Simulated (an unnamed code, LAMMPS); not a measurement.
# How well does each level of theory give the bulk modulus B0 of hcp Co?

Reference value: 193 GPa (measured, zero-point energy and finite temperature contributions removed, our sources range from 193 to 198; as tabulated in doi:10.1021/acs.jctc.3c00612).

```csv
level (code),value (GPa),cell (Å³/atom),error (%)
Lennard-Jones uff-vdw (LAMMPS),0.43,15.37,-100
LDA (unnamed code),273,10.01,+41
PBE (unnamed code),215,10.86,+11.4
PBEsol (unnamed code),242,10.37,+25
r²SCAN (unnamed code),224,10.64,+16.1
```

Leaving aside Lennard-Jones uff-vdw (doubt noted below): Of the ranked levels PBE (+11.4 %) comes nearest. Farthest off among them: LDA (+41 %). Every level misses the reference by more than 5 %. Even the nearest is off by 11.4 %. All 4 levels lie above the reference. LDA's large miss is its own overbinding: the run stays hcp with parallel moments, as at the other ranked levels, and has the smallest cell of them.

Spin-polarised runs: LDA (parallel moments), PBE (parallel moments), PBEsol (parallel moments), r²SCAN (parallel moments). Lennard-Jones uff-vdw: this is a force field's van der Waals term alone, without bonds or charges. Each level is taken at its own relaxed cell. Cutoffs differ between the levels. The unnamed code's density-functional and Hartree–Fock values are scalar-relativistic unless marked +SOC, with PAW data made under PBE.

Differences are worked out from the printed values.

The unnamed code is a program for electronic structure.
